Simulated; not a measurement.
**C₅H₁₁Cl: single points with varied inputs**

Aim: run C₅H₁₁Cl under a spread of inputs, and see what each costs and gives.

Program: an electronic-structure code, Gaussian basis. Level of theory: the settings change from run to run. These are calculated values, not measurements.

### 1 The geometry

The structure was relaxed beforehand with PBE0-D4 in a triple-zeta def2 set.

SMILES `CC(C)C(C)Cl`, 17 atoms, charge 0, spin multiplicity 1.

Atoms are counted from 1 here; the program's logs count them from 0.

Bond lengths: C1–C2 1.521 Å, C1–H7 1.090 Å, C1–H8 1.095 Å, C1–H9 1.092 Å, C2–C3 1.526 Å, C2–C4 1.526 Å, C2–H10 1.097 Å, C3–H11 1.091 Å, C3–H12 1.092 Å, C3–H13 1.095 Å, C4–C5 1.512 Å, C4–Cl6 1.807 Å, C4–H14 1.094 Å, C5–H15 1.092 Å, C5–H16 1.092 Å, C5–H17 1.090 Å. Angles: C2–C1–H7 111.8°, C2–C1–H8 110.6°, C2–C1–H9 110.4°, H7–C1–H8 108.1°, H7–C1–H9 108.3°, H8–C1–H9 107.6°, C1–C2–C3 110.0°, C1–C2–C4 111.9°, C1–C2–H10 108.8°, C3–C2–C4 110.6°, C3–C2–H10 108.5°, C4–C2–H10 107.0°, C2–C3–H11 112.6°, C2–C3–H12 109.9°, C2–C3–H13 111.0°, H11–C3–H12 107.6°, H11–C3–H13 108.1°, H12–C3–H13 107.4° and more.

### 2 r2SCAN50/STO-3G

Options: D4 dispersion.

in.yaml

```yaml
crystal:
  periodic: [false, false, false]
  atoms:
    - {symbol: C, position_ang: [0.462474, 1.728935, -0.715864]}
    - {symbol: C, position_ang: [-0.118056, 0.340294, -0.495533]}
    - {symbol: C, position_ang: [0.783476, -0.709341, -1.138415]}
    - {symbol: C, position_ang: [-0.322308, 0.036857, 0.986147]}
    - {symbol: C, position_ang: [-0.842763, -1.350603, 1.285416]}
    - {symbol: Cl, position_ang: [-1.477142, 1.227637, 1.701829]}
    - {symbol: H, position_ang: [-0.172279, 2.504645, -0.287790]}
    - {symbol: H, position_ang: [1.453014, 1.809159, -0.256324]}
    - {symbol: H, position_ang: [0.575805, 1.930079, -1.783424]}
    - {symbol: H, position_ang: [-1.104953, 0.290959, -0.972009]}
    - {symbol: H, position_ang: [0.335900, -1.703913, -1.136246]}
    - {symbol: H, position_ang: [0.985986, -0.440202, -2.177270]}
    - {symbol: H, position_ang: [1.746891, -0.768203, -0.621544]}
    - {symbol: H, position_ang: [0.614436, 0.212123, 1.522456]}
    - {symbol: H, position_ang: [-0.105188, -2.104329, 1.002395]}
    - {symbol: H, position_ang: [-1.767098, -1.543471, 0.735936]}
    - {symbol: H, position_ang: [-1.048194, -1.460635, 2.350228]}
basis:
  gaussian: {orbitals: STO-3G}
hamiltonian: {xc: {name: r2SCAN50}, dispersion: d4}
```

The run is started by

```
$ dft run in.yaml --threads 2 --pin off --events-out ev --progress --plain --max-ram 22528MiB --backend cpu
```

Log:

```text
Functional definition: r2SCAN50
  name "r2SCAN50"
  cite "Bursch, Neugebauer, Ehlert & Grimme, J. Chem. Phys. 156, 134105 (2022) doi:10.1063/5.0086040"
  cite "Furness, Kaplan, Ning, Perdew & Sun, J. Phys. Chem. Lett. 11, 8208 (2020) doi:10.1021/acs.jpclett.0c02405"
  cite "Furness, Kaplan, Ning, Perdew & Sun, J. Phys. Chem. Lett. 11, 9248 (2020) doi:10.1021/acs.jpclett.0c03077"
  parent r2scan
  parameter a = 0.5
  parameter k0 = 0.174
  parameter k1 = 0.065
  parameter a1 = 4.9479
  exchange = (1 - a)*r2scan_x(k0 = k0, k1 = k1, a1 = a1) + a*exact_x
  correlation = r2scan_c
615 factors; integrals over basis functions are off by at most 4.5e-5 eV
mean field evaluation 1: about -17684.2555 eV, gradient 1.8e1 eV
mean field evaluation 2: about -17685.0661 eV, gradient 1.2e1 eV
mean field evaluation 4: about -17685.5121 eV, gradient 2.1e-1 eV
mean field evaluation 8: about -17685.6262 eV, gradient 6.6e-4 eV
mean field -17685.62615473 eV, -649.9347734385 hartree, gradient 2.7e-5 eV, S^2 0.000000; 0 other end points of the search recorded, 0 dependent functions left out
reference -17685.62615869 eV, -649.9347735837 hartree; 29, 29 occupied and 16, 16 virtual orbitals, 615 factors
Total energy: -17685.75721170 eV, -649.9395896933 hartree
```

It took 1.5 s on 2 threads of AMD EPYC 7R13, shared host.

### 3 wB97X/aug-pcseg-2

This run has finite nuclei, relativity set to none, the search for lower states set to light.

in.yaml: that of step 2 with these lines changed.

```diff
@@ -21,3 +21,4 @@
 basis:
-  gaussian: {orbitals: STO-3G}
-hamiltonian: {xc: {name: r2SCAN50}, dispersion: d4}
+  gaussian: {orbitals: aug-pcseg-2, nuclear_model: gaussian}
+hamiltonian: {xc: {name: wB97X}, pseudopotentials: {relativity: none}}
+scf: {lower_state_search: light}
```

The run is started by

```
$ dft run in.yaml --threads 2 --pin off --events-out ev --progress --plain --max-ram 22528MiB --backend cuda --devices 0, --max-vram 18GiB
```

Log, shortened:

```text
Functional definition: wB97X
  name "wB97X"
  cite "Chai & Head-Gordon, J. Chem. Phys. 128, 084106 (2008) doi:10.1063/1.2834918"
  cite "Becke, J. Chem. Phys. 107, 8554 (1997) doi:10.1063/1.475007"
[...]
  # The coefficients of nought are those of the uniform gas.
[...]
      + exact_x_lr(omega)
[...]
      + integral(e_c_pw_opposite_spin*poly(b97_u_opposite, 1, cos1, cos2, cos3, cos4))
2023 factors; their error is unknown
898 factors; integrals over basis functions are off by at most 3.1e-5 eV
[...]
mean field -17889.16500586 eV, -657.4146882540 hartree, gradient 3.3e-5 eV, S^2 0.000000; 0 other end points of the search recorded, 0 dependent functions left out
reference -17889.16494263 eV, -657.4146859301 hartree; 29, 29 occupied and 504, 504 virtual orbitals, 2023 factors
Total energy: -17889.16494263 eV, -657.4146859301 hartree
```

Wall time 8.5 s (1 × H100 (card shared with other runs) with 2 threads of AMD EPYC 7R13, shared host); peak host memory 1.2 GiB.

### 4 B3LYP5/x2c-TZVPPall

Options: unrestricted orbitals, atoms shaken by 0.15 Å.

in.yaml

```yaml
crystal:
  periodic: [false, false, false]
  atoms:
    - {symbol: C, position_ang: [0.315783, 1.799968, -0.959942]}
    - {symbol: C, position_ang: [-0.317704, 0.361492, -0.684225]}
    - {symbol: C, position_ang: [0.626462, -0.803546, -1.079640]}
    - {symbol: C, position_ang: [-0.125072, -0.084205, 0.621091]}
    - {symbol: C, position_ang: [-0.887646, -1.463053, 1.262996]}
    - {symbol: Cl, position_ang: [-1.690546, 1.143889, 1.491576]}
    - {symbol: H, position_ang: [-0.396094, 2.570597, 0.039319]}
    - {symbol: H, position_ang: [1.506096, 1.748625, 0.153993]}
    - {symbol: H, position_ang: [0.462852, 2.137216, -1.706944]}
    - {symbol: H, position_ang: [-0.964891, 0.141254, -0.971917]}
    - {symbol: H, position_ang: [0.163481, -1.803210, -0.925240]}
    - {symbol: H, position_ang: [0.994073, -0.482404, -2.163267]}
    - {symbol: H, position_ang: [1.674385, -0.862864, -0.428521]}
    - {symbol: H, position_ang: [0.626837, -0.026342, 1.311250]}
    - {symbol: H, position_ang: [0.060201, -1.782696, 0.608432]}
    - {symbol: H, position_ang: [-1.519343, -1.680504, 0.694857]}
    - {symbol: H, position_ang: [-1.070540, -1.354069, 2.110028]}
basis:
  gaussian: {orbitals: x2c-TZVPPall}
magnetization: {spin_polarized: true, initial_magnetization: 0}
hamiltonian: {xc: {name: B3LYP5}}
```

The command is unchanged.

Log, shortened:

```text
Functional definition: B3LYP5
  name "B3LYP5"
  cite "Stephens, Devlin, Chabalowski & Frisch, J. Phys. Chem. 98, 11623 (1994) doi:10.1021/j100096a001"
  cite "Becke, Phys. Rev. A 38, 3098 (1988) doi:10.1103/PhysRevA.38.3098"
  cite "Lee, Yang & Parr, Phys. Rev. B 37, 785 (1988) doi:10.1103/PhysRevB.37.785"
  cite "Vosko, Wilk & Nusair, Can. J. Phys. 58, 1200 (1980) doi:10.1139/p80-159"
[...]
1846 factors; their error is unknown
[...]
mean field -17908.92009896 eV, -658.1406745348 hartree, gradient 2.9e-5 eV, S^2 0.000000; 0 other end points of the search recorded, 0 dependent functions left out
reference -17908.92040218 eV, -658.1406856778 hartree; 29, 29 occupied and 322, 322 virtual orbitals, 1846 factors
Total energy: -17908.92040218 eV, -658.1406856778 hartree
Relativity: scalar
```

Wall time 5.5 s (1 × H100 (card shared with other runs) with 2 threads of AMD EPYC 7R13, shared host); peak host memory 0.96 GiB.

⟨S²⟩ 0.000.

### 5 revPBE/x2c-TZVPPall

in.yaml

```yaml
crystal:
  periodic: [false, false, false]
  atoms:
    - {symbol: C, position_ang: [0.462474, 1.728935, -0.715864]}
    - {symbol: C, position_ang: [-0.118056, 0.340294, -0.495533]}
    - {symbol: C, position_ang: [0.783476, -0.709341, -1.138415]}
    - {symbol: C, position_ang: [-0.322308, 0.036857, 0.986147]}
    - {symbol: C, position_ang: [-0.842763, -1.350603, 1.285416]}
    - {symbol: Cl, position_ang: [-1.477142, 1.227637, 1.701829]}
    - {symbol: H, position_ang: [-0.172279, 2.504645, -0.287790]}
    - {symbol: H, position_ang: [1.453014, 1.809159, -0.256324]}
    - {symbol: H, position_ang: [0.575805, 1.930079, -1.783424]}
    - {symbol: H, position_ang: [-1.104953, 0.290959, -0.972009]}
    - {symbol: H, position_ang: [0.335900, -1.703913, -1.136246]}
    - {symbol: H, position_ang: [0.985986, -0.440202, -2.177270]}
    - {symbol: H, position_ang: [1.746891, -0.768203, -0.621544]}
    - {symbol: H, position_ang: [0.614436, 0.212123, 1.522456]}
    - {symbol: H, position_ang: [-0.105188, -2.104329, 1.002395]}
    - {symbol: H, position_ang: [-1.767098, -1.543471, 0.735936]}
    - {symbol: H, position_ang: [-1.048194, -1.460635, 2.350228]}
basis:
  gaussian: {orbitals: x2c-TZVPPall}
hamiltonian: {xc: {name: revPBE}}
```

Launched as before.

Log:

```text
Functional definition: revPBE
  name "revPBE"
  cite "Zhang & Yang, Phys. Rev. Lett. 80, 890 (1998) doi:10.1103/PhysRevLett.80.890"
  cite "Perdew, Burke & Ernzerhof, Phys. Rev. Lett. 77, 3865 (1996) doi:10.1103/PhysRevLett.77.3865"
  parameter kappa = 1.245
  parameter beta = 0.06672455060314922
  exchange = pbe_x(kappa = kappa, mu = beta*pi^2/3)
  correlation = pbe_c(beta = beta)
1846 factors; their error is unknown
mean field evaluation 1: about -17905.6769 eV, gradient 9.4e1 eV
mean field evaluation 2: about -17854.8397 eV, gradient 1.6e2 eV
mean field evaluation 4: about -17926.4434 eV, gradient 1.6e1 eV
mean field evaluation 8: about -17926.9777 eV, gradient 3.4e-1 eV
mean field evaluation 16: about -17926.9262 eV, gradient 1.1e-3 eV
mean field -17926.92623800 eV, -658.8023879396 hartree, gradient 3.5e-5 eV, S^2 0.000000; 0 other end points of the search recorded, 0 dependent functions left out
reference -17926.92629844 eV, -658.8023901607 hartree; 29, 29 occupied and 322, 322 virtual orbitals, 1846 factors
Total energy: -17926.92629844 eV, -658.8023901607 hartree
Relativity: scalar
```

Run time: 3.6 s. Hardware: 1 × H100 (card shared with other runs) with 2 threads of AMD EPYC 7R13, shared host; peak host memory 0.89 GiB.

### 6 CCSD(T)/x2c-TZVPPall

This run has correlated electrons set to outside_noble_gas, high accuracy.

in.yaml: that of step 5 with these lines changed.

```diff
@@ -22,2 +22,4 @@
   gaussian: {orbitals: x2c-TZVPPall}
-hamiltonian: {xc: {name: revPBE}}
+hamiltonian: {xc: {name: HF}}
+correlation: {method: ccsd_t, electrons: outside_noble_gas}
+accuracy: high
```

Launched as before.

Log, shortened:

```text
Functional definition: HF
  name "HF"
  cite "Fock, Z. Phys. 61, 126 (1930) doi:10.1007/BF01340294"
  parent pbe
[...]
6356 factors; integrals over basis functions are off by at most 2.1e-8 eV
[...]
mean field -17873.04523821 eV, -656.8222977192 hartree, gradient 4.6e-8 eV, S^2 0.000000; 0 other end points of the search recorded, 0 dependent functions left out
10 core orbitals not correlated: weight in the atoms' cores, before any rotation towards them, 1.000 or more for the frozen orbitals, at most 0.000 for the correlated occupied ones
reference -17873.04523821 eV, -656.8222977192 hartree; 19, 19 occupied and 322, 322 virtual orbitals, 6356 factors
second order -29.32076895 eV of doubles, -0.00000000 eV of singles
cycle   1  -30.37607661 eV  change    -1.1e0 eV  update   1.0e-1
[...]
cycle  20  -31.18122934 eV  change   -2.4e-9 eV  update  8.3e-10
perturbative correction -1.27568174 eV, -0.0468804392 hartree
Total energy: -17905.50214929 eV, -658.0150672012 hartree
Relativity: scalar
```

It took 40 s on 1 × H100 (card shared with other runs) with 2 threads of AMD EPYC 7R13, shared host; peak host memory 3.4 GiB.

T1 0.009.

### 7 wB97X/pcseg-2

Set apart from the defaults: the search for lower states set to full.

in.yaml: that of step 6 with these lines changed.

```diff
@@ -21,5 +21,5 @@
 basis:
-  gaussian: {orbitals: x2c-TZVPPall}
-hamiltonian: {xc: {name: HF}}
-correlation: {method: ccsd_t, electrons: outside_noble_gas}
-accuracy: high
+  gaussian: {orbitals: pcseg-2}
+hamiltonian: {xc: {name: wB97X}}
+scf: {lower_state_search: full}
+output: {forces: true}
```

Same command.

Log, shortened:

```text
Functional definition: wB97X
  name "wB97X"
  cite "Chai & Head-Gordon, J. Chem. Phys. 128, 084106 (2008) doi:10.1063/1.2834918"
  cite "Becke, J. Chem. Phys. 107, 8554 (1997) doi:10.1063/1.475007"
[...]
  # The coefficients of nought are those of the uniform gas.
[...]
      + exact_x_lr(omega)
[...]
      + integral(e_c_pw_opposite_spin*poly(b97_u_opposite, 1, cos1, cos2, cos3, cos4))
1642 factors; their error is unknown
456 factors; integrals over basis functions are off by at most 8.0e-6 eV
[...]
mean field -17889.13129114 eV, -657.4134492608 hartree, gradient 4.2e-5 eV, S^2 0.000000; 0 other end points of the search recorded, 0 dependent functions left out
[...]
reference -17889.13124543 eV, -657.4134475807 hartree; 29, 29 occupied and 309, 309 virtual orbitals, 1642 factors
Total energy: -17889.13124543 eV, -657.4134475807 hartree
[...]
Atom 7 at     1.453014     1.809159    -0.256324 Å, force    -0.051909    -0.008275    -0.021740 eV/Å
Atom 8 at     0.575805     1.930079    -1.783424 Å, force    -0.007012    -0.008981     0.065896 eV/Å
Atom 9 at    -1.104953     0.290959    -0.972009 Å, force     0.066254     0.003150     0.028600 eV/Å
Atom 10 at     0.335900    -1.703913    -1.136246 Å, force     0.026071     0.056145    -0.006779 eV/Å
Atom 11 at     0.985986    -0.440202    -2.177270 Å, force    -0.010625    -0.022092     0.064104 eV/Å
Atom 12 at     1.746891    -0.768203    -0.621544 Å, force    -0.050281     0.005121    -0.020676 eV/Å
Atom 13 at     0.614436     0.212123     1.522456 Å, force    -0.056229    -0.025835    -0.046488 eV/Å
Atom 14 at    -0.105188    -2.104329     1.002395 Å, force    -0.050854     0.048805     0.024792 eV/Å
Atom 15 at    -1.767098    -1.543471     0.735936 Å, force     0.048820     0.013567     0.026037 eV/Å
Atom 16 at    -1.048194    -1.460635     2.350228 Å, force     0.010010     0.001928    -0.066673 eV/Å
Dipole moment:     0.270069    -0.302549    -0.223929 e Å
```

Run time: 4.2 s. Hardware: 1 × H100 (card shared with other runs) with 2 threads of AMD EPYC 7R13, shared host; peak host memory 0.98 GiB.

Largest force 0.211 eV/Å, dipole 2.23 D.

### 8 HSE06/def2-SVPD

Set apart from the defaults: charge +1, multiplicity 2, atoms shaken by 0.03 Å, relativity set to none.

in.yaml

```yaml
crystal:
  periodic: [false, false, false]
  atoms:
    - {symbol: C, position_ang: [0.478299, 1.680866, -0.712097]}
    - {symbol: C, position_ang: [-0.085849, 0.359156, -0.473652]}
    - {symbol: C, position_ang: [0.795437, -0.764032, -1.203714]}
    - {symbol: C, position_ang: [-0.356503, 0.056719, 0.981082]}
    - {symbol: C, position_ang: [-0.870610, -1.321614, 1.256790]}
    - {symbol: Cl, position_ang: [-1.480677, 1.179427, 1.690806]}
    - {symbol: H, position_ang: [-0.163075, 2.556561, -0.324129]}
    - {symbol: H, position_ang: [1.437801, 1.762975, -0.252859]}
    - {symbol: H, position_ang: [0.576373, 1.919477, -1.783515]}
    - {symbol: H, position_ang: [-1.087036, 0.272367, -0.957896]}
    - {symbol: H, position_ang: [0.300227, -1.683093, -1.166778]}
    - {symbol: H, position_ang: [0.998701, -0.448767, -2.194456]}
    - {symbol: H, position_ang: [1.732418, -0.744683, -0.610309]}
    - {symbol: H, position_ang: [0.581395, 0.201167, 1.481748]}
    - {symbol: H, position_ang: [-0.061164, -2.083373, 1.005023]}
    - {symbol: H, position_ang: [-1.785726, -1.567481, 0.773229]}
    - {symbol: H, position_ang: [-1.042990, -1.444015, 2.332024]}
basis:
  gaussian: {orbitals: def2-SVPD}
total_charge: 1
magnetization: {spin_polarized: true, initial_magnetization: 1}
hamiltonian: {xc: {name: HSE06}, pseudopotentials: {relativity: none}}
output: {forces: true}
```

The run is started by

```
$ dft run in.yaml --threads 2 --pin off --events-out ev --progress --plain --max-ram 22528MiB --backend cpu
```

Log:

```text
Functional definition: HSE06
  name "HSE06"
  cite "Heyd, Scuseria & Ernzerhof, J. Chem. Phys. 118, 8207 (2003) doi:10.1063/1.1564060"
  cite "Krukau, Vydrov, Izmaylov & Scuseria, J. Chem. Phys. 125, 224106 (2006) doi:10.1063/1.2404663"
  cite "Heyd & Scuseria, J. Chem. Phys. 120, 7274 (2004) doi:10.1063/1.1668634"
  cite "Ernzerhof & Perdew, J. Chem. Phys. 109, 3313 (1998) doi:10.1063/1.476928"
  cite "Perdew, Burke & Ernzerhof, Phys. Rev. Lett. 77, 3865 (1996) doi:10.1103/PhysRevLett.77.3865"
  parent pbe
  parameter a = 0.25
  parameter omega = 0.11/bohr
  # The whole range is PBE's own exchange, as in plane waves. The composition of these papers is wPBEh.
  exchange = pbe_x - a*pbe_x_sr(omega) + a*exact_x_sr(omega)
  correlation = pbe_c
1835 factors; their error is unknown
248 factors; integrals over basis functions are off by at most 3.7e-7 eV
mean field evaluation 1: about -17837.8628 eV, gradient 6.3e1 eV
mean field evaluation 2: about -17792.4175 eV, gradient 1.1e2 eV
mean field evaluation 4: about -17854.6399 eV, gradient 2.3e1 eV
mean field evaluation 8: about -17858.3962 eV, gradient 4.9e-1 eV
mean field evaluation 16: about -17858.4264 eV, gradient 6.6e-2 eV
mean field evaluation 32: about -17858.4279 eV, gradient 6.9e-6 eV
mean field evaluation 64: about -17858.4213 eV, gradient 1.5e-1 eV
mean field -17858.42789882 eV, -656.2851204043 hartree, gradient 4.6e-7 eV, S^2 0.752885; 7 other end points of the search recorded, 0 dependent functions left out
the calculation of the forces begins
reference -17858.42795264 eV, -656.2851223821 hartree; 29, 28 occupied and 186, 187 virtual orbitals, 1835 factors
Total energy: -17858.42795264 eV, -656.2851223821 hartree
Atom 0 at     0.478299     1.680866    -0.712097 Å, force    -0.484048     1.798779    -0.419892 eV/Å
Atom 1 at    -0.085849     0.359156    -0.473652 Å, force    -2.061975    -0.554749    -1.974085 eV/Å
Atom 2 at     0.795437    -0.764032    -1.203714 Å, force     1.118238     2.233932     2.743164 eV/Å
Atom 3 at    -0.356503     0.056719     0.981082 Å, force    -0.416376    -1.524536    -0.626174 eV/Å
Atom 4 at    -0.870610    -1.321614     1.256790 Å, force     1.988994    -1.276680     1.224613 eV/Å
Atom 5 at    -1.480677     1.179427     1.690806 Å, force    -0.292536     0.677252    -0.023110 eV/Å
Atom 6 at    -0.163075     2.556561    -0.324129 Å, force     0.420877    -0.982271    -0.260369 eV/Å
Atom 7 at     1.437801     1.762975    -0.252859 Å, force     1.180288     0.274128     0.422165 eV/Å
Atom 8 at     0.576373     1.919477    -1.783515 Å, force    -0.030819     0.035432    -0.031969 eV/Å
Atom 9 at    -1.087036     0.272367    -0.957896 Å, force     0.219582     0.306440     0.082257 eV/Å
Atom 10 at     0.300227    -1.683093    -1.166778 Å, force    -0.910419    -1.759158     0.059787 eV/Å
Atom 11 at     0.998701    -0.448767    -2.194456 Å, force     0.118431     0.415655    -1.236936 eV/Å
Atom 12 at     1.732418    -0.744683    -0.610309 Å, force    -0.044831    -0.520923    -0.443750 eV/Å
Atom 13 at     0.581395     0.201167     1.481748 Å, force     1.132738     0.292634     0.949374 eV/Å
Atom 14 at    -0.061164    -2.083373     1.005023 Å, force    -0.869636     0.819273     0.168881 eV/Å
Atom 15 at    -1.785726    -1.567481     0.773229 Å, force    -1.019902    -0.059274    -0.826172 eV/Å
Atom 16 at    -1.042990    -1.444015     2.332024 Å, force    -0.048606    -0.175934     0.192214 eV/Å
Dipole moment:     0.118569    -0.086108    -0.019027 e Å
```

Wall time 83 s (2 threads of AMD EPYC 7R13, shared host); peak memory 1.5 GiB.

Largest force 3.710 eV/Å, ⟨S²⟩ 0.753.

[end of part 1 of 2]
